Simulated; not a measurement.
**AlSiH5 (singlet): correlated methods under varied settings at distance Al1–H4 along a hydrogen transfer = 1.960 Å**

What do other methods and options give for AlSiH5 (singlet) at this geometry, and how long do they take?

The runs use an electronic-structure code, Gaussian basis; the settings change from run to run.

8 further runs of the same task are left out: 1 for a mislabelled method, 7 that didn't finish.

**1. The geometry**

The geometry derives from fragments relaxed apart (PBE0/def2-TZVP) and kept rigid, so it is no stationary point. A hydrogen atom is moved between rigid fragments.

7 atoms, charge 0, spin multiplicity 1.

Atoms are counted from 1 here; the program's logs count them from 0.

Bond lengths: Al1–H2 1.586 Å, Al1–H3 1.586 Å, Al1–H4 1.960 Å, H4–Si5 1.440 Å, Si5–H6 1.526 Å, Si5–H7 1.526 Å. Angles: H2–Al1–H3 120.0°, H2–Al1–H4 120.0°, H3–Al1–H4 120.0°, Al1–H4–Si5 180.0°, H4–Si5–H6 113.7°, H4–Si5–H7 113.7°, H6–Si5–H7 91.2°.

**2. HF/cc-pVDZ**

The input, in.yaml:

```yaml
crystal:
  periodic: [false, false, false]
  atoms:
    - {symbol: Al, position_ang: [-1.729522, 0.029322, 0.000000]}
    - {symbol: H, position_ang: [-2.522445, 1.402706, 0.000000]}
    - {symbol: H, position_ang: [-2.522445, -1.344062, 0.000000]}
    - {symbol: H, position_ang: [0.230478, 0.029322, 0.000000]}
    - {symbol: Si, position_ang: [1.670478, 0.029322, 0.000000]}
    - {symbol: H, position_ang: [2.282659, -0.844962, 1.090012]}
    - {symbol: H, position_ang: [2.282659, -0.844962, -1.090012]}
basis:
  gaussian: {orbitals: cc-pVDZ}
magnetization: {spin_polarized: false}
hamiltonian: {xc: hf}
output: {forces: true, orbitals: {seedname: orbitals}}
```

The run is started by

```
dft run in.yaml --threads 1 --pin off --events-out ev --progress --plain --max-ram 2393MiB
```

Output:

```text
Functional definition: HF
  name "HF"
  cite "Fock, Z. Phys. 61, 126 (1930) doi:10.1007/BF01340294"
  parent pbe
  exchange = exact_x
  correlation = 0
577 factors; integrals over basis functions are off by at most 1.3e-3 eV
mean field evaluation 1: about -14518.6379 eV, gradient 1.5e1 eV
mean field evaluation 2: about -14518.6401 eV, gradient 1.5e1 eV
mean field evaluation 4: about -14519.9966 eV, gradient 1.3e0 eV
mean field evaluation 8: about -14520.0130 eV, gradient 1.4e-3 eV
mean field -14520.01300745 eV, -533.6006360056 hartree, gradient 1.9e-5 eV, S^2 0.000000; 0 other end points of the search recorded, 0 dependent functions left out
the calculation of the forces begins
reference -14520.01300745 eV, -533.6006360056 hartree; 16, 16 occupied and 45, 45 virtual orbitals, 577 factors
Total energy: -14520.01300745 eV, -533.6006360056 hartree
Atom 0 at    -1.729522     0.029322     0.000000 Å, force     0.611836    -0.711648    -0.000000 eV/Å
Atom 1 at    -2.522445     1.402706     0.000000 Å, force     0.537363     0.035853    -0.000000 eV/Å
Atom 2 at    -2.522445    -1.344062     0.000000 Å, force     0.207444     0.063557     0.000000 eV/Å
Atom 3 at     0.230478     0.029322     0.000000 Å, force    -4.718637    -0.130114     0.000000 eV/Å
Atom 4 at     1.670478     0.029322     0.000000 Å, force     5.206703     0.945310     0.000000 eV/Å
Atom 5 at     2.282659    -0.844962     1.090012 Å, force    -0.922354    -0.101479     0.264720 eV/Å
Atom 6 at     2.282659    -0.844962    -1.090012 Å, force    -0.922354    -0.101479    -0.264720 eV/Å
Dipole moment:    -1.035580     0.011967    -0.000000 e Å
```

It took 0.48 s on 1 thread of Arm Neoverse V2, shared host.

**3. HF/cc-pVDZ**

Edit in.yaml of step 2 so:

```diff
@@ -14,2 +14,3 @@
 hamiltonian: {xc: hf}
+accuracy: high
 output: {forces: true, orbitals: {seedname: orbitals}}
```

Launched as before.

Output, cut to the lines that bear on the results:

```text
Functional definition: HF
  name "HF"
  cite "Fock, Z. Phys. 61, 126 (1930) doi:10.1007/BF01340294"
  parent pbe
[...]
1354 factors; integrals over basis functions are off by at most 3.9e-9 eV
[...]
mean field -14520.01306756 eV, -533.6006382145 hartree, gradient 1.6e-8 eV, S^2 0.000000; 0 other end points of the search recorded, 0 dependent functions left out
[...]
reference -14520.01306756 eV, -533.6006382145 hartree; 16, 16 occupied and 45, 45 virtual orbitals, 1354 factors
Total energy: -14520.01306756 eV, -533.6006382145 hartree
Atom 0 at    -1.729522     0.029322     0.000000 Å, force     0.611818    -0.711650    -0.000000 eV/Å
Atom 1 at    -2.522445     1.402706     0.000000 Å, force     0.537383     0.035813     0.000000 eV/Å
Atom 2 at    -2.522445    -1.344062     0.000000 Å, force     0.207468     0.063598     0.000000 eV/Å
Atom 3 at     0.230478     0.029322     0.000000 Å, force    -4.718638    -0.130113     0.000000 eV/Å
Atom 4 at     1.670478     0.029322     0.000000 Å, force     5.206686     0.945303     0.000000 eV/Å
Atom 5 at     2.282659    -0.844962     1.090012 Å, force    -0.922359    -0.101475     0.264702 eV/Å
Atom 6 at     2.282659    -0.844962    -1.090012 Å, force    -0.922359    -0.101475    -0.264702 eV/Å
Dipole moment:    -1.035579     0.011968    -0.000000 e Å
```

Wall time 1.7 s (1 thread of Arm Neoverse V2, shared host).

**4. CCSD(T) on UHF/def2-mTZVP**

Edit in.yaml of step 3 so:

```diff
@@ -11,6 +11,4 @@
 basis:
-  gaussian: {orbitals: cc-pVDZ}
-magnetization: {spin_polarized: false}
-hamiltonian: {xc: hf}
-accuracy: high
-output: {forces: true, orbitals: {seedname: orbitals}}
+  gaussian: {orbitals: def2-mTZVP}
+magnetization: {spin_polarized: true, initial_magnetization: 0}
+correlation: {method: ccsd_t, electrons: outside_noble_gas}
```

Launched as before.

Output, cut to the lines that bear on the results:

```text
Functional definition: HF
  name "HF"
  cite "Fock, Z. Phys. 61, 126 (1930) doi:10.1007/BF01340294"
  parent pbe
[...]
558 factors; integrals over basis functions are off by at most 7.7e-4 eV
[...]
mean field -14520.19956857 eV, -533.6074920002 hartree, gradient 2.3e-6 eV, S^2 0.680129; 16 other end points of the search recorded, 0 dependent functions left out
determinant -14520.19956857 eV, -533.6074920002 hartree, with singles and doubles -14524.69083287 eV, -533.7725429189 hartree
determinant -14519.47002944 eV, -533.5806819315 hartree, with singles and doubles -14523.69111230 eV, -533.7358038657 hartree
determinant -14518.81374887 eV, -533.5565640655 hartree, with singles and doubles -14523.47977720 eV, -533.7280374439 hartree
determinant -14519.99960162 eV, -533.6001433503 hartree, with singles and doubles -14524.77270306 eV, -533.7755515930 hartree
10 core orbitals not correlated: weight in the atoms' cores, before any rotation towards them, 1.000 or more for the frozen orbitals, at most 0.000 for the correlated occupied ones
reference -14520.19956857 eV, -533.6074920002 hartree; 6, 6 occupied and 43, 43 virtual orbitals, 558 factors
second order -3.29971258 eV of doubles, -0.00000000 eV of singles
cycle   1  -4.47335612 eV  change   -1.5e-1 eV  update   2.8e-2
[...]
cycle  12  -4.53894956 eV  change   -3.4e-7 eV  update   1.3e-5
perturbative correction -0.15876574 eV, -0.0058345334 hartree
Total energy: -14524.89728387 eV, -533.7801298532 hartree
```

It took 6 s on 1 thread of Arm Neoverse V2, shared host.

From the report: ⟨S²⟩ of the determinant 0.680 (pure singlet: 0.00); correlation -4.6977 eV; T1 0.083; largest double amplitude 0.14. The determinant is far from a pure spin state, so its energy mixes those of several spin states (harmless only where they are near-degenerate, as at dissociation).

**5. CCSD(T) on RHF/cc-pVDZ**

Edit in.yaml of step 4 so:

```diff
@@ -11,4 +11,6 @@
 basis:
-  gaussian: {orbitals: def2-mTZVP}
-magnetization: {spin_polarized: true, initial_magnetization: 0}
-correlation: {method: ccsd_t, electrons: outside_noble_gas}
+  gaussian: {orbitals: cc-pVDZ, fitting: {mean_field: def2-universal-jkfit}}
+magnetization: {spin_polarized: false}
+correlation: {method: ccsd_t, electrons: all, diis_vectors: 4}
+scf: {lower_state_search: off}
+output: {forces: true}
```

Launched as before.

Output, cut to the lines that bear on the results:

```text
Functional definition: HF
  name "HF"
  cite "Fock, Z. Phys. 61, 126 (1930) doi:10.1007/BF01340294"
  parent pbe
[...]
346 factors; integrals over basis functions are off by at most 4.0e-1 eV
[...]
mean field -14520.01410373 eV, -533.6006762930 hartree, gradient 9.1e-7 eV, S^2 0.000000; 0 other end points of the search recorded, 0 dependent functions left out; unrestricted orbitals would lower it
reference -14520.01410373 eV, -533.6006762930 hartree; 16, 16 occupied and 45, 45 virtual orbitals, 346 factors
second order -5.31575405 eV of doubles, -0.00000000 eV of singles
cycle   1  -6.22902375 eV  change   -9.1e-1 eV  update   8.9e-2
[...]
cycle  15  -6.64502240 eV  change   -4.4e-8 eV  update   1.5e-6
perturbative correction -0.19794858 eV, -0.0072744762 hartree
[...]
Total energy: -14526.85707471 eV, -533.8521508384 hartree
Atom 0 at    -1.729522     0.029322     0.000000 Å, force     0.335322    -0.806654    -0.000000 eV/Å
Atom 1 at    -2.522445     1.402706     0.000000 Å, force     0.310560     0.169995     0.000000 eV/Å
Atom 2 at    -2.522445    -1.344062     0.000000 Å, force    -0.065320    -0.051807     0.000000 eV/Å
Atom 3 at     0.230478     0.029322     0.000000 Å, force    -3.641207     0.264976     0.000000 eV/Å
Atom 4 at     1.670478     0.029322     0.000000 Å, force     4.453935     0.637722    -0.000000 eV/Å
Atom 5 at     2.282659    -0.844962     1.090012 Å, force    -0.696645    -0.107116     0.277590 eV/Å
Atom 6 at     2.282659    -0.844962    -1.090012 Å, force    -0.696645    -0.107116    -0.277590 eV/Å
Dipole moment:    -0.661078     0.084089     0.000000 e Å
Checks for a lower state left out: starts, cluster_reference, orbital_swaps, neighbouring_geometries, increment
```

Run time: 13 s. Hardware: 1 thread of Arm Neoverse V2, shared host.

From the report: correlation -6.8430 eV; T1 0.019; largest double amplitude 0.13.

**6. All runs side by side**

Where basis and cores are those of an earlier RCCSDT(Q)/cc-pVDZ run (-14526.5872 eV), and the state is the same kind, the miss against it is given.

```csv
level,correlated,functions,energy (eV),from RCCSDT(Q) (meV),time
HF/cc-pVDZ,,61,-14520.0130,6574.2,0.48 s
HF/cc-pVDZ,,61,-14520.0131,6574.1,1.7 s
CCSD(T) on UHF/def2-mTZVP,outside noble gas,59,-14524.8973,,6 s
CCSD(T) on RHF/cc-pVDZ,all,61,-14526.8571,,13 s
```

**7. What came out**

| quantity | value |
| --- | --- |
| runs | 4 |
| quickest | HF/cc-pVDZ, 0.48 s |
| slowest | CCSD(T) on RHF/cc-pVDZ, 13 s |

**Reading.** Total energies in different bases, with other cores or another treatment of relativity can't be set against each other. CCSD(T) on RHF/cc-pVDZ took 27 times as long as HF/cc-pVDZ; the jobs differ in more than the method. Hartree-Fock, CASSCF and CASCI lack dynamic correlation by design.
